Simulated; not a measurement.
With r²SCAN+D4 in a plane-wave PAW code, Cr in the bcc (W type) structure (Im-3m) relaxes to a = 2.948 Å.

Electronic character: metallic (no gap). The magnetic state found is antiferromagnetic.

Measured, for comparison: a (Å) 2.877 [static lattice; 0 K; as given in H. Levämäki, M. P. J. Punkkinen, K. Kokko et al., Physical Review B (2014), arXiv:1402.3671] against 2.948. The calculation is for a static lattice.

The cell was relaxed with r²SCAN+D4 under the symmetry of its start, as lowered by the spin order. The final state is antiferromagnetic, chosen from 4 collinear starts compared on coarse meshes (ties went to the first, and starts can fall back to one state), not a proven ground state. Textbook magnetic order: a spin-density-wave antiferromagnet. Other orbital occupations within this spin state were not tried. The pairwise dispersion correction was not fitted to metals.

Potentials: the earlier of the program's two PAW sets. The files were generated under PBE; for other functionals the program regenerates the frozen cores, and for LDA and PBEsol the local potential too.
